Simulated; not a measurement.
# SiCP (doublet): one geometry, many settings at a displaced geometry (v1)

Aim: run SiCP (doublet) at one geometry under a spread of methods and options, and see what each costs and gives.

The runs use an electronic-structure code, Gaussian basis; the settings change from run to run.

22 further runs of the same task are left out: 11 that didn't finish, 11 set aside as unsound or not needed.

## 1. The system

The geometry is a PBE0/def2-TZVP stationary point (not a proven minimum) with its atoms shifted at random (size 0.040 Å).

3 atoms, charge 0, spin multiplicity 2.

Atoms are counted from 1 here; the program's logs count them from 0.

Bond lengths: P1–C2 1.569 Å, C2–Si3 1.713 Å. Angles: P1–C2–Si3 177.0°.

## 2. HF/STO-3G

Contents of in.yaml:

```yaml
crystal:
  periodic: [false, false, false]
  atoms:
    - {symbol: P, position_ang: [-0.015433, -0.009008, -1.616294]}
    - {symbol: C, position_ang: [-0.016266, -0.025151, -0.047747]}
    - {symbol: Si, position_ang: [0.031698, 0.034159, 1.664040]}
basis:
  gaussian: {orbitals: STO-3G}
magnetization: {spin_polarized: false, initial_magnetization: 1}
hamiltonian: {xc: hf}
accuracy: high
scf: {lower_state_search: off}
output: {orbitals: {seedname: orbitals}}
```

Command:

```console
$ dft run in.yaml --threads 1 --pin off --events-out ev --progress --plain --max-ram 2393MiB
```

The program printed:

```text
Functional definition: HF
  name "HF"
  cite "Fock, Z. Phys. 61, 126 (1930) doi:10.1007/BF01340294"
  parent pbe
  exchange = exact_x
  correlation = 0
these checks for a lower state are left out or cut short: stability, starts, cluster_reference, orbital_swaps, neighbouring_geometries, increment
400 factors; integrals over basis functions are off by at most 6.9e-9 eV
mean field evaluation 1: about -17952.1086 eV, gradient 1.1e1 eV
mean field evaluation 2: about -17952.1262 eV, gradient 1.0e1 eV
mean field evaluation 4: about -17952.8436 eV, gradient 1.8e0 eV
mean field evaluation 8: about -17952.9768 eV, gradient 1.7e-1 eV
mean field -17952.97711613 eV, -659.7597400529 hartree, gradient 4.0e-8 eV, S^2 0.750000; 0 other end points of the search recorded, 0 dependent functions left out
reference -17952.97711613 eV, -659.7597400529 hartree; 18, 17 occupied and 5, 6 virtual orbitals, 400 factors
Total energy: -17952.97711613 eV, -659.7597400529 hartree
Checks for a lower state left out: stability, starts, cluster_reference, orbital_swaps, neighbouring_geometries, increment
```

Wall time 0.6 s (1 thread of AMD EPYC, shared host).

## 3. NEVPT4(SD)(7,5)/6-31G

Contents of in.yaml:

```yaml
crystal:
  periodic: [false, false, false]
  atoms:
    - {symbol: P, position_ang: [-0.015433, -0.009008, -1.616294]}
    - {symbol: C, position_ang: [-0.016266, -0.025151, -0.047747]}
    - {symbol: Si, position_ang: [0.031698, 0.034159, 1.664040]}
basis:
  gaussian: {orbitals: 6-31G, fitting: {mean_field: def2-universal-jkfit}}
magnetization: {spin_polarized: false, initial_magnetization: 1}
correlation: {method: fic_nevpt4_sd, electrons: valence, active_space: {window: {electrons: 7, orbitals: 5}}}
```

The command is unchanged.

The program printed:

```text
Functional definition: HF
  name "HF"
  cite "Fock, Z. Phys. 61, 126 (1930) doi:10.1007/BF01340294"
  parent pbe
  exchange = exact_x
  correlation = 0
331 factors; integrals over basis functions are off by at most 8.8e-4 eV
mean field evaluation 1: about -18157.7353 eV, gradient 1.9e1 eV
mean field evaluation 2: about -18158.3568 eV, gradient 1.4e1 eV
mean field evaluation 4: about -18158.9285 eV, gradient 1.3e0 eV
mean field evaluation 8: about -18158.9641 eV, gradient 2.1e-3 eV
mean field evaluation 16: about -18158.9615 eV, gradient 2.8e-1 eV
mean field evaluation 32: about -18158.9640 eV, gradient 4.7e-3 eV
mean field -18158.96413422 eV, -667.3296233445 hartree, gradient 2.4e-6 eV, S^2 0.750000; 6 other end points of the search recorded, 0 dependent functions left out
reference -18158.96413422 eV, -667.3296233445 hartree; 18, 17 occupied and 17, 18 virtual orbitals, 331 factors
state -18159.82602118 eV, -667.3612971061 hartree
state -18159.82602118 eV, -667.3612971061 hartree; corrected -18164.59377140 eV, -667.5365086951 hartree
Total energy: -18164.59377140 eV, -667.5365086951 hartree
```

Run time: 11 s. Hardware: 1 thread of AMD EPYC, shared host.

From the report: 26 determinants; active occupations 1.99, 1.99, 1.91, 1.01, 0.09.

## 4. NEVPT2(1,5)/cc-pVDZ

Contents of in.yaml:

```yaml
crystal:
  periodic: [false, false, false]
  atoms:
    - {symbol: P, position_ang: [-0.015433, -0.009008, -1.616294]}
    - {symbol: C, position_ang: [-0.016266, -0.025151, -0.047747]}
    - {symbol: Si, position_ang: [0.031698, 0.034159, 1.664040]}
basis:
  gaussian: {orbitals: cc-pVDZ}
magnetization: {spin_polarized: false, initial_magnetization: 1}
correlation: {method: sc_nevpt2, electrons: valence, active_space: {window: {electrons: 1, orbitals: 5}, states: [{multiplicity: 2, weights: [1, 1, 1, 1]}]}}
```

The command is unchanged.

The program printed, shortened:

```text
Functional definition: HF
  name "HF"
  cite "Fock, Z. Phys. 61, 126 (1930) doi:10.1007/BF01340294"
  parent pbe
[...]
920 factors; integrals over basis functions are off by at most 2.0e-7 eV
[...]
mean field -18161.66346966 eV, -667.4288220922 hartree, gradient 1.7e-6 eV, S^2 0.750000; 7 other end points of the search recorded, 0 dependent functions left out
reference -18161.66346966 eV, -667.4288220922 hartree; 18, 17 occupied and 32, 33 virtual orbitals, 920 factors
state -18161.57818382 eV, -667.4256878955 hartree
state -18161.57642611 eV, -667.4256233010 hartree
state -18157.79826277 eV, -667.2867783592 hartree
state -18157.79269567 eV, -667.2865737718 hartree
state -18161.57818382 eV, -667.4256878955 hartree; corrected -18169.97185180 eV, -667.7341495045 hartree
state -18161.57642611 eV, -667.4256233010 hartree; corrected -18169.97294168 eV, -667.7341895566 hartree
state -18157.79826277 eV, -667.2867783592 hartree; corrected -18166.74581568 eV, -667.6155948637 hartree
state -18157.79269567 eV, -667.2865737718 hartree; corrected -18166.74093221 eV, -667.6154153993 hartree
WARN: 1 active orbitals are nearly empty or full. The corrections depend on them more than the energy does, and are more stable in an active space without them
Total energy: -18168.35788534 eV, -667.6748373310 hartree
```

Run time: 19 s. Hardware: 1 thread of AMD EPYC, shared host.

From the report: 2 determinants; active occupations (of the averaged states) 0.25, 0.25, 0.25, 0.25, 0.00. The report marks this result as in doubt.

## 5. NEVPT2(3,2)/cc-pVDZ

in.yaml, as its differences from that of step 4:

```diff
@@ -9,2 +9,4 @@
 magnetization: {spin_polarized: false, initial_magnetization: 1}
-correlation: {method: sc_nevpt2, electrons: valence, active_space: {window: {electrons: 1, orbitals: 5}, states: [{multiplicity: 2, weights: [1, 1, 1, 1]}]}}
+hamiltonian: {pseudopotentials: {relativity: scalar}}
+correlation: {method: sc_nevpt2, electrons: valence, active_space: {window: {electrons: 3, orbitals: 2}}}
+scf: {lower_state_search: off}
```

Same command.

The program printed, shortened:

```text
Functional definition: HF
  name "HF"
  cite "Fock, Z. Phys. 61, 126 (1930) doi:10.1007/BF01340294"
  parent pbe
[...]
510 factors; integrals over basis functions are off by at most 1.2e-3 eV
[...]
mean field -18196.66657678 eV, -668.7151625531 hartree, gradient 1.9e-6 eV, S^2 0.750000; 0 other end points of the search recorded, 0 dependent functions left out
reference -18196.66657678 eV, -668.7151625531 hartree; 18, 17 occupied and 32, 33 virtual orbitals, 510 factors
state -18196.66657678 eV, -668.7151625531 hartree
state -18196.66657678 eV, -668.7151625531 hartree; corrected -18204.96404588 eV, -669.0200889183 hartree
WARN: 1 active orbitals are nearly empty or full. The corrections depend on them more than the energy does, and are more stable in an active space without them
Total energy: -18204.96404588 eV, -669.0200889183 hartree
Relativity: scalar
Checks for a lower state left out: stability, starts, cluster_reference, orbital_swaps, neighbouring_geometries, increment
```

It took 2.8 s on 1 thread of AMD EPYC, shared host.

From the report: 1 determinant; active occupations 2.00, 1.00. The report marks this result as in doubt.

## 6. CCSD on UHF/def2-SVP

Contents of in.yaml:

```yaml
crystal:
  periodic: [false, false, false]
  atoms:
    - {symbol: P, position_ang: [-0.015433, -0.009008, -1.616294]}
    - {symbol: C, position_ang: [-0.016266, -0.025151, -0.047747]}
    - {symbol: Si, position_ang: [0.031698, 0.034159, 1.664040]}
basis:
  gaussian: {orbitals: def2-SVP}
magnetization: {spin_polarized: true, initial_magnetization: 1}
correlation: {method: ccsd, electrons: outside_noble_gas, diis_vectors: 2}
scf: {lower_state_search: full}
```

Same command.

The program printed, shortened:

```text
Functional definition: HF
  name "HF"
  cite "Fock, Z. Phys. 61, 126 (1930) doi:10.1007/BF01340294"
  parent pbe
[...]
470 factors; integrals over basis functions are off by at most 1.0e-3 eV
[...]
mean field -18155.78922791 eV, -667.2129476899 hartree, gradient 2.4e-6 eV, S^2 1.245763; 25 other end points of the search recorded, 0 dependent functions left out
determinant -18155.78922791 eV, -667.2129476899 hartree, with singles and doubles -18164.20771421 eV, -667.5223213550 hartree
determinant -18155.78787144 eV, -667.2128978403 hartree, with singles and doubles -18164.20644479 eV, -667.5222747047 hartree
determinant -18153.49172812 eV, -667.1285161297 hartree, with singles and doubles -18161.16349810 eV, -667.4104484763 hartree
determinant -18153.49045189 eV, -667.1284692293 hartree, with singles and doubles -18161.16303847 eV, -667.4104315854 hartree
determinant -18153.19762801 eV, -667.1177081499 hartree, with singles and doubles -18161.35609667 eV, -667.4175263435 hartree
determinant -18152.98430075 eV, -667.1098685179 hartree, with singles and doubles -18161.43177582 eV, -667.4203075008 hartree
determinant -18152.98354329 eV, -667.1098406819 hartree, with singles and doubles -18161.43129380 eV, -667.4202897867 hartree
determinant -18155.78922791 eV, -667.2129476899 hartree, with singles and doubles -18164.21836150 eV, -667.5227126359 hartree
determinant -18155.78787144 eV, -667.2128978403 hartree, with singles and doubles -18164.21704670 eV, -667.5226643178 hartree
11 core orbitals not correlated: weight in the atoms' cores, before any rotation towards them, 1.000 or more for the frozen orbitals, at most 0.000 for the correlated occupied ones
reference -18155.78922791 eV, -667.2129476899 hartree; 7, 6 occupied and 32, 33 virtual orbitals, 470 factors
second order -7.05079040 eV of doubles, -0.00000000 eV of singles
cycle   1  -8.42913045 eV  change    3.1e-6 eV  update   3.8e-6
Total energy: -18164.21835837 eV, -667.5227125206 hartree
```

Run time: 43 s. Hardware: 1 thread of AMD EPYC, shared host.

From the report: ⟨S²⟩ of the determinant 1.246 (pure doublet: 0.75); correlation -8.4291 eV; T1 0.067; largest double amplitude 0.08.

## 7. CASSCF(1,7)/cc-pVDZ

Contents of in.yaml:

```yaml
crystal:
  periodic: [false, false, false]
  atoms:
    - {symbol: P, position_ang: [-0.015433, -0.009008, -1.616294]}
    - {symbol: C, position_ang: [-0.016266, -0.025151, -0.047747]}
    - {symbol: Si, position_ang: [0.031698, 0.034159, 1.664040]}
basis:
  gaussian: {orbitals: cc-pVDZ}
magnetization: {spin_polarized: false, initial_magnetization: 1}
correlation: {active_space: {window: {electrons: 1, orbitals: 7}}}
output: {forces: true}
```

The command is unchanged.

The program printed, shortened:

```text
Functional definition: HF
  name "HF"
  cite "Fock, Z. Phys. 61, 126 (1930) doi:10.1007/BF01340294"
  parent pbe
[...]
510 factors; integrals over basis functions are off by at most 1.2e-3 eV
[...]
mean field -18161.66340617 eV, -667.4288197591 hartree, gradient 1.8e-6 eV, S^2 0.750000; 7 other end points of the search recorded, 0 dependent functions left out
reference -18161.66340617 eV, -667.4288197591 hartree; 18, 17 occupied and 32, 33 virtual orbitals, 510 factors
state -18161.66340617 eV, -667.4288197591 hartree
[...]
Total energy: -18161.66340617 eV, -667.4288197591 hartree
Atom 0 at    -0.015433    -0.009008    -1.616294 Å, force    -0.012424    -0.022468     0.308079 eV/Å
Atom 1 at    -0.016266    -0.025151    -0.047747 Å, force    -0.039316    -0.037720    -2.555570 eV/Å
Atom 2 at     0.031698     0.034159     1.664040 Å, force     0.051740     0.060188     2.247491 eV/Å
Dipole moment:     0.002309     0.004265    -0.066726 e Å
```

Run time: 30 s. Hardware: 1 thread of AMD EPYC, shared host.

From the report: 7 determinants; active occupations 1.00, 0.00, 0.00, 0.00, 0.00, 0.00, 0.00. With so small a space the active step adds no correlation: the energy is the mean field's.

## 8. CCSDT(Q) on ROHF/STO-3G

in.yaml, as its differences from that of step 7:

```diff
@@ -7,5 +7,5 @@
 basis:
-  gaussian: {orbitals: cc-pVDZ}
+  gaussian: {orbitals: STO-3G, fitting: {mean_field: def2-universal-jkfit}}
 magnetization: {spin_polarized: false, initial_magnetization: 1}
-correlation: {active_space: {window: {electrons: 1, orbitals: 7}}}
+correlation: {method: ccsdt_q, electrons: outside_noble_gas, diis_vectors: 1}
 output: {forces: true}
```

Launched as before.

The program printed, shortened:

```text
Functional definition: HF
  name "HF"
  cite "Fock, Z. Phys. 61, 126 (1930) doi:10.1007/BF01340294"
  parent pbe
[...]
331 factors; integrals over basis functions are off by at most 8.1e-3 eV
[...]
mean field -17952.99175132 eV, -659.7602778862 hartree, gradient 9.0e-7 eV, S^2 0.750000; 7 other end points of the search recorded, 0 dependent functions left out
[...]
determinant -17952.99175132 eV, -659.7602778862 hartree, with singles and doubles -17958.04828679 eV, -659.9461021372 hartree
determinant -17952.99018931 eV, -659.7602204833 hartree, with singles and doubles -17958.04694756 eV, -659.9460529214 hartree
determinant -17952.99175132 eV, -659.7602778862 hartree, with singles and doubles -17958.05133492 eV, -659.9462141540 hartree
determinant -17952.99018931 eV, -659.7602204833 hartree, with singles and doubles -17958.04998769 eV, -659.9461646443 hartree
[...]
unrestricted determinant -17953.99784133 eV, -659.7972510122 hartree, S^2 1.5841
11 core orbitals not correlated: weight in the atoms' cores, before any rotation towards them, 1.000 or more for the frozen orbitals, at most 0.000 for the correlated occupied ones
reference -17952.99175132 eV, -659.7602778862 hartree; 7, 6 occupied and 5, 6 virtual orbitals, 331 factors
second order -4.70733479 eV of doubles, -0.04817786 eV of singles
cycle   1  -4.53403887 eV  change    2.3e-1 eV  update   1.2e-1
[...]
cycle  18  -5.20959164 eV  change  -4.4e-10 eV  update   1.4e-9
perturbative correction -0.07834121 eV, -0.0028789865 hartree
[...]
Total energy: -17958.27968417 eV, -659.9546058341 hartree
Atom 0 at    -0.015433    -0.009008    -1.616294 Å, force    -0.014974    -0.016619    -0.735057 eV/Å
Atom 1 at    -0.016266    -0.025151    -0.047747 Å, force    -0.019810    -0.021642    -1.008797 eV/Å
Atom 2 at     0.031698     0.034159     1.664040 Å, force     0.034784     0.038261     1.743854 eV/Å
Dipole moment:     0.002161     0.002862     0.057144 e Å
```

Wall time 48 s (1 thread of AMD EPYC, shared host); peak memory 0.26 GiB.

From the report: correlation -5.2879 eV; T1 0.041; largest double amplitude 0.14.

## 9. BCCD(T)/cc-pVDZ

Contents of in.yaml:

```yaml
crystal:
  periodic: [false, false, false]
  atoms:
    - {symbol: P, position_ang: [-0.015433, -0.009008, -1.616294]}
    - {symbol: C, position_ang: [-0.016266, -0.025151, -0.047747]}
    - {symbol: Si, position_ang: [0.031698, 0.034159, 1.664040]}
basis:
  gaussian: {orbitals: cc-pVDZ, point_charges: [{charge: -1.00, position_ang: [3.046, -0.303, 0.094]}]}
magnetization: {spin_polarized: false, initial_magnetization: 1}
hamiltonian: {xc: {name: B3LYP}}
correlation: {method: bccd_t, electrons: outside_noble_gas}
scf: {lower_state_search: full}
output: {forces: true}
```

Launched as before.

The program printed, shortened:

```text
Functional definition: B3LYP
  name "B3LYP"
  cite "Stephens, Devlin, Chabalowski & Frisch, J. Phys. Chem. 98, 11623 (1994) doi:10.1021/j100096a001"
  cite "Becke, Phys. Rev. A 38, 3098 (1988) doi:10.1103/PhysRevA.38.3098"
  cite "Lee, Yang & Parr, Phys. Rev. B 37, 785 (1988) doi:10.1103/PhysRevB.37.785"
  cite "Vosko, Wilk & Nusair, Can. J. Phys. 58, 1200 (1980) doi:10.1139/p80-159"
[...]
510 factors; integrals over basis functions are off by at most 1.2e-3 eV
[...]
mean field -18201.32528642 eV, -668.8863669744 hartree, gradient 4.2e-6 eV, S^2 0.750000; 9 other end points of the search recorded, 0 dependent functions left out
unrestricted determinant -18162.60629617 eV, -667.4634703275 hartree, S^2 1.3576
11 core orbitals not correlated: weight in the atoms' cores, before any rotation towards them, 1.000 or more for the frozen orbitals, at most 0.000 for the correlated occupied ones
reference -18161.58729824 eV, -667.4260228441 hartree; 7, 6 occupied and 32, 33 virtual orbitals, 510 factors
second order -8.80552670 eV of doubles, -0.37196602 eV of singles
cycle   1  -8.85345681 eV  change    3.2e-1 eV  update   1.2e-1
[...]
cycle  27  -9.36905232 eV  change    7.3e-8 eV  update   8.5e-8
perturbative correction -0.52733476 eV, -0.0193791950 hartree
[...]
Total energy: -18171.48368532 eV, -667.7897083613 hartree
Atom 0 at    -0.015433    -0.009008    -1.616294 Å, force     0.136595    -0.037813    -2.191534 eV/Å
Atom 1 at    -0.016266    -0.025151    -0.047747 Å, force    -0.341334     0.008827    -0.173850 eV/Å
Atom 2 at     0.031698     0.034159     1.664040 Å, force     0.534104    -0.012164     2.185673 eV/Å
Dipole moment:     0.358894    -0.030007    -0.036796 e Å
```

Run time: 34 s. Hardware: 1 thread of AMD EPYC, shared host.

From the report: correlation -9.8964 eV; largest double amplitude 0.08.

## 10. CCSD on UHF/cc-pVDZ

Contents of in.yaml:

```yaml
crystal:
  periodic: [false, false, false]
  atoms:
    - {symbol: P, position_ang: [-0.015433, -0.009008, -1.616294]}
    - {symbol: C, position_ang: [-0.016266, -0.025151, -0.047747]}
    - {symbol: Si, position_ang: [0.031698, 0.034159, 1.664040]}
basis:
  gaussian: {orbitals: cc-pVDZ}
magnetization: {spin_polarized: true, initial_magnetization: 1}
correlation: {method: ccsd, electrons: outside_noble_gas}
accuracy: high
```

Launched as before.

The program printed, shortened:

```text
Functional definition: HF
  name "HF"
  cite "Fock, Z. Phys. 61, 126 (1930) doi:10.1007/BF01340294"
  parent pbe
[...]
991 factors; integrals over basis functions are off by at most 3.2e-9 eV
[...]
mean field -18162.13806491 eV, -667.4462631461 hartree, gradient 4.5e-8 eV, S^2 1.246039; 17 other end points of the search recorded, 0 dependent functions left out
determinant -18162.13806491 eV, -667.4462631461 hartree, with singles and doubles -18170.68784720 eV, -667.7604618499 hartree
determinant -18162.13665159 eV, -667.4462112075 hartree, with singles and doubles -18170.68651768 eV, -667.7604129909 hartree
determinant -18159.88350087 eV, -667.3634094458 hartree, with singles and doubles -18167.67020728 eV, -667.6495656285 hartree
determinant -18159.88236424 eV, -667.3633676753 hartree, with singles and doubles -18167.66983706 eV, -667.6495520232 hartree
[...]
determinant -18159.34750694 eV, -667.3437120322 hartree, with singles and doubles -18167.92175126 eV, -667.6588096992 hartree
determinant -18159.34662899 eV, -667.3436797682 hartree, with singles and doubles -18167.92112296 eV, -667.6587866095 hartree
determinant -18162.13806491 eV, -667.4462631461 hartree, with singles and doubles -18170.69819311 eV, -667.7608420553 hartree
determinant -18162.13665159 eV, -667.4462112075 hartree, with singles and doubles -18170.69681213 eV, -667.7607913052 hartree
11 core orbitals not correlated: weight in the atoms' cores, before any rotation towards them, 1.000 or more for the frozen orbitals, at most 0.000 for the correlated occupied ones
reference -18162.13806491 eV, -667.4462631461 hartree; 7, 6 occupied and 32, 33 virtual orbitals, 991 factors
second order -7.17959543 eV of doubles, -0.00000000 eV of singles
cycle   1  -8.56012503 eV  change    3.2e-6 eV  update   3.9e-6
[...]
cycle  18  -8.56011610 eV  change   3.2e-10 eV  update  3.1e-10
Total energy: -18170.69818101 eV, -667.7608416105 hartree
```

Wall time 69 s (1 thread of AMD EPYC, shared host).

From the report: ⟨S²⟩ of the determinant 1.246 (pure doublet: 0.75); correlation -8.5601 eV; T1 0.068; largest double amplitude 0.07.

## 11. The runs in one table

 † marks a result that the program doubts.

```tsv
level	correlated	functions	energy (eV)	time
HF/STO-3G		23	-17952.9771	0.6 s
NEVPT4(SD)(7,5)/6-31G	valence	35	-18164.5938	11 s
NEVPT2(1,5)/cc-pVDZ (mean of several states) †	valence	50	-18168.3579	19 s
NEVPT2(3,2)/cc-pVDZ (relativity set) †	valence	50	-18204.9640	2.8 s
CCSD on UHF/def2-SVP	outside noble gas	50	-18164.2184	43 s
CASSCF(1,7)/cc-pVDZ		50	-18161.6634	30 s
CCSDT(Q) on ROHF/STO-3G	outside noble gas	23	-17958.2797	48 s
BCCD(T)/cc-pVDZ (beside a point charge, on B3LYP orbitals)	outside noble gas	50	-18171.4837	34 s
CCSD on UHF/cc-pVDZ	outside noble gas	50	-18170.6982	69 s
```

## 12. What came out

```
quantity                      value
    runs                          9
quickest           HF/STO-3G, 0.6 s
 slowest  CCSD on UHF/cc-pVDZ, 69 s
```

Total energies in different bases, with other cores or another treatment of relativity can't be set against each other. CCSD on UHF/cc-pVDZ took 115 times as long as HF/STO-3G; the jobs differ in more than the method.
